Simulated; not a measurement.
# CHBS (triplet): one geometry, many settings at distance C2–H4 = 1.466 Å, part 2 of 2

Gaussian basis; the settings change from run to run. The steps go on from the part before.

### Step 9. BCCD(T) on ROHF/cc-pVDZ

in.yaml reads:

```yaml
crystal:
  periodic: [false, false, false]
  atoms:
    - {symbol: B, position_ang: [0.000000, -0.947098, 0.802422]}
    - {symbol: C, position_ang: [0.000000, 0.450137, 1.023668]}
    - {symbol: S, position_ang: [0.000000, 0.095330, -0.706739]}
    - {symbol: H, position_ang: [0.000000, 1.761844, 1.678329]}
basis:
  gaussian: {orbitals: cc-pVDZ}
magnetization: {spin_polarized: false, initial_magnetization: 2}
correlation: {method: bccd_t, electrons: outside_noble_gas, diis_vectors: 12}
scf: {omitted_lower_state_checks: [cluster_reference]}
output: {forces: true}
```

Command:

```bash
$ dft run in.yaml --threads 1 --pin off --events-out ev --progress --plain --max-ram 2393MiB
```

Output:

```text
Functional definition: HF
  name "HF"
  cite "Fock, Z. Phys. 61, 126 (1930) doi:10.1007/BF01340294"
  parent pbe
  exchange = exact_x
  correlation = 0
these checks for a lower state are left out or cut short: cluster_reference
502 factors; integrals over basis functions are off by at most 1.2e-3 eV
mean field evaluation 1: about -12529.0302 eV, gradient 1.3e1 eV
mean field evaluation 2: about -12529.1582 eV, gradient 1.3e1 eV
mean field evaluation 4: about -12530.4957 eV, gradient 3.4e0 eV
mean field evaluation 8: about -12530.5640 eV, gradient 3.0e-1 eV
mean field evaluation 16: about -12530.5652 eV, gradient 2.6e-6 eV
mean field -12530.56519392 eV, -460.4897773543 hartree, gradient 2.6e-6 eV, S^2 2.000000; 0 other end points of the search recorded, 0 dependent functions left out
7 core orbitals not correlated: weight in the atoms' cores, before any rotation towards them, 1.000 or more for the frozen orbitals, at most 0.000 for the correlated occupied ones
reference -12530.56519392 eV, -460.4897773543 hartree; 8, 6 occupied and 36, 38 virtual orbitals, 502 factors
second order -8.69476588 eV of doubles, -0.10906126 eV of singles
cycle   1  -9.05685795 eV  change   -2.5e-1 eV  update   9.4e-2
cycle   2  -9.35865693 eV  change   -3.0e-1 eV  update   3.7e-2
cycle   3  -9.45152246 eV  change   -9.3e-2 eV  update   2.4e-2
cycle   4  -9.45594106 eV  change   -4.4e-3 eV  update   1.1e-2
cycle   5  -9.44771229 eV  change    8.2e-3 eV  update   6.2e-3
cycle   6  -9.44661998 eV  change    1.1e-3 eV  update   2.5e-3
cycle   7  -9.44526936 eV  change    1.4e-3 eV  update   1.1e-3
cycle   8  -9.44520424 eV  change    6.5e-5 eV  update   5.9e-4
cycle   9  -9.44507266 eV  change    1.3e-4 eV  update   3.1e-4
cycle  10  -9.44506173 eV  change    1.1e-5 eV  update   1.6e-4
cycle  11  -9.44507646 eV  change   -1.5e-5 eV  update   6.4e-5
cycle  12  -9.44509196 eV  change   -1.5e-5 eV  update   2.7e-5
cycle  13  -9.44509166 eV  change    3.0e-7 eV  update   1.0e-5
cycle  14  -9.44509053 eV  change    1.1e-6 eV  update   4.3e-6
cycle  15  -9.44509200 eV  change   -1.5e-6 eV  update   1.7e-6
cycle  16  -9.44509139 eV  change    6.1e-7 eV  update   6.8e-7
perturbative correction -0.47241881 eV, -0.0173610711 hartree
the calculation of the forces begins
Total energy: -12540.48270412 eV, -460.8542391318 hartree
Atom 0 at     0.000000    -0.947098     0.802422 Å, force    -0.000000    -1.732573     0.655098 eV/Å
Atom 1 at     0.000000     0.450137     1.023668 Å, force    -0.000000     5.784798     3.148604 eV/Å
Atom 2 at     0.000000     0.095330    -0.706739 Å, force     0.000000     0.425785    -1.571923 eV/Å
Atom 3 at     0.000000     1.761844     1.678329 Å, force    -0.000000    -4.478010    -2.231779 eV/Å
Dipole moment:    -0.000000     0.209178     0.004899 e Å
Checks for a lower state left out: cluster_reference
```

Run time: 8 s. Hardware: 1 thread of Arm Neoverse V1, shared host; peak memory 0.25 GiB.

From the report: correlation -9.9175 eV; largest double amplitude 0.05.

### Step 10. MP2 on UHF/cc-pVDZ

in.yaml reads:

```yaml
crystal:
  periodic: [false, false, false]
  atoms:
    - {symbol: B, position_ang: [0.000000, -0.947098, 0.802422]}
    - {symbol: C, position_ang: [0.000000, 0.450137, 1.023668]}
    - {symbol: S, position_ang: [0.000000, 0.095330, -0.706739]}
    - {symbol: H, position_ang: [0.000000, 1.761844, 1.678329]}
basis:
  gaussian: {orbitals: cc-pVDZ, fitting: {mean_field: def2-universal-jkfit}}
magnetization: {spin_polarized: true, initial_magnetization: 2}
correlation: {method: mp2, electrons: all}
accuracy: high
output: {forces: true}
```

Same command.

Output:

```text
Functional definition: HF
  name "HF"
  cite "Fock, Z. Phys. 61, 126 (1930) doi:10.1007/BF01340294"
  parent pbe
  exchange = exact_x
  correlation = 0
296 factors; integrals over basis functions are off by at most 3.9e-1 eV
mean field evaluation 1: about -12529.1198 eV, gradient 1.1e1 eV
mean field evaluation 2: about -12530.3676 eV, gradient 4.9e0 eV
mean field evaluation 4: about -12530.7500 eV, gradient 9.4e-1 eV
mean field evaluation 8: about -12530.7875 eV, gradient 1.8e-2 eV
mean field -12530.78746202 eV, -460.4979455564 hartree, gradient 2.3e-8 eV, S^2 2.054969; 0 other end points of the search recorded, 0 dependent functions left out
reference -12530.78746202 eV, -460.4979455564 hartree; 15, 13 occupied and 36, 38 virtual orbitals, 296 factors
second order -8.73521706 eV of doubles, -0.00000000 eV of singles
the calculation of the forces begins
Total energy: -12539.52267908 eV, -460.8189588624 hartree
Atom 0 at     0.000000    -0.947098     0.802422 Å, force    -0.000000    -0.901541     0.872554 eV/Å
Atom 1 at     0.000000     0.450137     1.023668 Å, force     0.000000     5.431268     2.820143 eV/Å
Atom 2 at     0.000000     0.095330    -0.706739 Å, force     0.000000     0.605946    -1.111125 eV/Å
Atom 3 at     0.000000     1.761844     1.678329 Å, force     0.000000    -5.135673    -2.581572 eV/Å
Dipole moment:    -0.000000     0.222691    -0.003503 e Å
```

Run time: 0.66 s. Hardware: 1 thread of Arm Neoverse V1, shared host.

From the report: ⟨S²⟩ of the determinant 2.055 (pure triplet: 2.00).

### Step 11. All runs side by side

Where basis and cores are those of an earlier UCCSDT(Q)/cc-pVDZ run (-12540.5480 eV), and the state is the same kind, the miss against it is given. † marks a result that the program doubts.

```tsv
level	correlated	functions	energy (eV)	from UCCSDT(Q) (meV)	time
BCCD(T) on ROHF/6-31G*	valence	51	-12539.4548		2.2 s
BCCD on ROHF/6-31G	valence	33	-12533.4684		2 s
BCCD on UHF/STO-3G †	all	20	-12394.1395		1.3 s
MRCISD+Q(12,7)/STO-3G †	valence	20	-12394.2201		0.75 s
MP2 on ROHF/cc-pVDZ	outside noble gas	51	-12539.3690	1179.0	0.57 s
MP2 on UHF/cc-pVDZ	all	51	-12539.5255		0.39 s
CISD/STO-3G (beside a point charge)	outside noble gas	20	-12393.7704		0.39 s
BCCD(T) on ROHF/cc-pVDZ	outside noble gas	51	-12540.4827	65.3	8 s
MP2 on UHF/cc-pVDZ	all	51	-12539.5227		0.66 s
```

### Step 12. Summary of results

The summary covers parts 1 to 2.

```
quantity                         value
    runs                             9
quickest    MP2 on UHF/cc-pVDZ, 0.39 s
 slowest  BCCD(T) on ROHF/cc-pVDZ, 8 s
```

In words: Total energies in different bases, with other cores or another treatment of relativity can't be set against each other. BCCD(T) on ROHF/cc-pVDZ took 21 times as long as MP2 on UHF/cc-pVDZ; the jobs differ in more than the method. Among the correlated runs with a miss given, it spans +65 to +1179 meV.
